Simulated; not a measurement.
# BSiH (singlet): one geometry, many settings at angle B2–Si1–H3 = 138.1°, part 2 of 2

Gaussian basis; the settings change from run to run.

**8. HF/6-31G***

Contents of in.yaml:

```yaml
crystal:
  periodic: [false, false, false]
  atoms:
    - {symbol: Si, position_ang: [-0.211163, 0.000000, 0.480022]}
    - {symbol: B, position_ang: [0.517729, 0.000000, -1.423771]}
    - {symbol: H, position_ang: [0.330839, 0.000000, 1.895677]}
basis:
  gaussian: {orbitals: "6-31G*", fitting: {mean_field: def2-universal-jkfit}}
magnetization: {spin_polarized: true, initial_magnetization: 0}
hamiltonian: {xc: hf}
scf: {lower_state_search: light}
output: {orbitals: {seedname: orbitals}}
```

On the command line:

```console
> dft run in.yaml --threads 1 --pin off --events-out ev --progress --plain --max-ram 2393MiB
```

Standard output:

```text
Functional definition: HF
  name "HF"
  cite "Fock, Z. Phys. 61, 126 (1930) doi:10.1007/BF01340294"
  parent pbe
  exchange = exact_x
  correlation = 0
221 factors; integrals over basis functions are off by at most 8.8e-2 eV
mean field evaluation 1: about -8541.0986 eV, gradient 8.2e0 eV
mean field evaluation 2: about -8541.6070 eV, gradient 7.4e0 eV
mean field evaluation 4: about -8542.0890 eV, gradient 3.7e-1 eV
mean field evaluation 8: about -8542.3322 eV, gradient 1.5e0 eV
mean field evaluation 16: about -8543.8848 eV, gradient 4.3e-1 eV
mean field evaluation 32: about -8543.9341 eV, gradient 2.9e-6 eV
mean field evaluation 64: about -8543.8888 eV, gradient 1.2e-1 eV
mean field evaluation 96: about -8541.8176 eV, gradient 3.1e0 eV
mean field evaluation 128: about -8539.6169 eV, gradient 1.1e1 eV
mean field evaluation 160: about -8541.8408 eV, gradient 2.7e0 eV
mean field evaluation 192: about -8542.1020 eV, gradient 1.7e-3 eV
mean field -8543.93412679 eV, -313.9837878731 hartree, gradient 2.7e-6 eV, S^2 1.764260; 10 other end points of the search recorded, 0 dependent functions left out
reference -8543.93412679 eV, -313.9837878731 hartree; 10, 10 occupied and 26, 26 virtual orbitals, 221 factors
Total energy: -8543.93412679 eV, -313.9837878731 hartree
```

It took 0.94 s on 1 thread of Arm Neoverse V1, shared host.

From the report: ⟨S²⟩ of the determinant 1.764 (pure singlet: 0.00). The determinant is far from a pure spin state, so its energy mixes those of several spin states (harmless only where they are near-degenerate, as at dissociation).

**9. NEVPT2(4,5)/6-31G**

Contents of in.yaml:

```yaml
crystal:
  periodic: [false, false, false]
  atoms:
    - {symbol: Si, position_ang: [-0.211163, 0.000000, 0.480022]}
    - {symbol: B, position_ang: [0.517729, 0.000000, -1.423771]}
    - {symbol: H, position_ang: [0.330839, 0.000000, 1.895677]}
basis:
  gaussian: {orbitals: 6-31G}
correlation: {method: sc_nevpt2, electrons: outside_noble_gas, active_space: {window: {electrons: 4, orbitals: 5}, states: [{multiplicity: 1, weights: [1, 1, 1, 1]}], root: 1}}
```

The command is unchanged.

Standard output:

```text
Functional definition: HF
  name "HF"
  cite "Fock, Z. Phys. 61, 126 (1930) doi:10.1007/BF01340294"
  parent pbe
  exchange = exact_x
  correlation = 0
509 factors; integrals over basis functions are off by at most 1.2e-7 eV
mean field evaluation 1: about -8540.5203 eV, gradient 1.1e1 eV
mean field evaluation 2: about -8540.5215 eV, gradient 1.1e1 eV
mean field evaluation 4: about -8541.4384 eV, gradient 1.5e0 eV
mean field evaluation 8: about -8541.4834 eV, gradient 2.1e-1 eV
mean field evaluation 16: about -8541.5291 eV, gradient 4.5e-1 eV
mean field evaluation 32: about -8541.4865 eV, gradient 1.8e-4 eV
mean field evaluation 64: about -8541.4865 eV, gradient 3.9e-2 eV
mean field -8541.89672438 eV, -313.9089147156 hartree, gradient 1.6e-6 eV, S^2 0.000000; 7 other end points of the search recorded, 0 dependent functions left out; unrestricted orbitals would lower it
reference -8541.89672438 eV, -313.9089147156 hartree; 10, 10 occupied and 14, 14 virtual orbitals, 509 factors
state -8543.73606398 eV, -313.9765091989 hartree
state -8543.48233022 eV, -313.9671846554 hartree
state -8542.60870500 eV, -313.9350795206 hartree
state -8541.92865393 eV, -313.9100881048 hartree
state -8543.73606398 eV, -313.9765091989 hartree; corrected -8545.32710918 eV, -314.0349790318 hartree
state -8543.48233022 eV, -313.9671846554 hartree; corrected -8545.13960307 eV, -314.0280883093 hartree
state -8542.60870500 eV, -313.9350795206 hartree; corrected -8544.38945263 eV, -314.0005207889 hartree
state -8541.92865393 eV, -313.9100881048 hartree; corrected -8543.63138853 eV, -313.9726624472 hartree
Total energy: -8545.13960307 eV, -314.0280883093 hartree
```

It took 0.57 s on 1 thread of Arm Neoverse V1, shared host.

From the report: 52 determinants; active occupations (of the averaged states) 1.66, 1.06, 0.94, 0.22, 0.12.

**10. HF/STO-3G**

Contents of in.yaml:

```yaml
crystal:
  periodic: [false, false, false]
  atoms:
    - {symbol: Si, position_ang: [-0.211163, 0.000000, 0.480022]}
    - {symbol: B, position_ang: [0.517729, 0.000000, -1.423771]}
    - {symbol: H, position_ang: [0.330839, 0.000000, 1.895677]}
basis:
  gaussian: {orbitals: STO-3G}
magnetization: {spin_polarized: true, initial_magnetization: 0}
hamiltonian: {xc: hf}
accuracy: high
output: {forces: true, orbitals: {seedname: orbitals}}
```

The command is unchanged.

Standard output:

```text
Functional definition: HF
  name "HF"
  cite "Fock, Z. Phys. 61, 126 (1930) doi:10.1007/BF01340294"
  parent pbe
  exchange = exact_x
  correlation = 0
245 factors; integrals over basis functions are off by at most 8.1e-9 eV
mean field evaluation 1: about -8441.4353 eV, gradient 4.1e0 eV
mean field evaluation 2: about -8441.4467 eV, gradient 4.0e0 eV
mean field evaluation 4: about -8441.7198 eV, gradient 4.2e-1 eV
mean field evaluation 8: about -8441.7262 eV, gradient 1.3e-6 eV
mean field evaluation 16: about -8441.8286 eV, gradient 5.8e-1 eV
mean field evaluation 32: about -8442.2890 eV, gradient 1.9e-1 eV
mean field evaluation 64: about -8443.0536 eV, gradient 2.6e-2 eV
mean field evaluation 96: about -8442.2363 eV, gradient 1.9e0 eV
mean field evaluation 128: about -8442.7441 eV, gradient 6.0e-2 eV
mean field evaluation 160: about -8442.1166 eV, gradient 3.5e0 eV
mean field -8443.05373194 eV, -310.2765017413 hartree, gradient 9.0e-9 eV, S^2 1.809613; 12 other end points of the search recorded, 0 dependent functions left out
the calculation of the forces begins
reference -8443.05373194 eV, -310.2765017413 hartree; 10, 10 occupied and 5, 5 virtual orbitals, 245 factors
Total energy: -8443.05373194 eV, -310.2765017413 hartree
Atom 0 at    -0.211163     0.000000     0.480022 Å, force     0.379878     0.000000    -1.035874 eV/Å
Atom 1 at     0.517729     0.000000    -1.423771 Å, force    -0.512120    -0.000000     3.214370 eV/Å
Atom 2 at     0.330839     0.000000     1.895677 Å, force     0.132242    -0.000000    -2.178496 eV/Å
Dipole moment:    -0.067517     0.000000    -0.067031 e Å
```

Wall time 0.33 s (1 thread of Arm Neoverse V1, shared host).

From the report: ⟨S²⟩ of the determinant 1.810 (pure singlet: 0.00). The determinant is far from a pure spin state, so its energy mixes those of several spin states (harmless only where they are near-degenerate, as at dissociation).

**11. All runs side by side**

Where basis and cores are those of an earlier FCI/6-31G run (-8546.0125 eV), and the state is the same kind, the miss against it is given.

```csv
level,correlated,functions,energy (eV),from FCI (meV),time
BCCD(T) on UHF/6-31G,outside noble gas,24,-8545.9331,79.4,0.48 s
MP2 on RHF/6-31G,all,24,-8544.1933,,0.42 s
"MRCISD+Q(relaxed)(4,6)/6-31G*",valence,36,-8547.9627,,1.9 s
"CASCI(2,7)/6-31G",,24,-8542.1830,3829.6,0.6 s
CCSDT(Q) on RHF/6-31G (beside a point charge),outside noble gas,24,-8545.9596,,2 s
CCSD(T) on RHF/def2-SVP,valence,37,-8545.1560,,0.69 s
HF/6-31G*,,36,-8543.9341,,0.94 s
"NEVPT2(4,5)/6-31G (excited root 1 of an average)",outside noble gas,24,-8545.1396,,0.57 s
HF/STO-3G,,15,-8443.0537,,0.33 s
```

**12. Results**

What follows sums up all 2 parts.

| quantity | value |
| --- | --- |
| runs | 9 |
| quickest | HF/STO-3G, 0.33 s |
| slowest | CCSDT(Q) on RHF/6-31G (beside a point charge), 2 s |

In words: Total energies in different bases, with other cores or another treatment of relativity can't be set against each other. CCSDT(Q) on RHF/6-31G (beside a point charge) took 6 times as long as HF/STO-3G; the jobs differ in more than the method. Hartree-Fock, CASSCF and CASCI lack dynamic correlation by design.
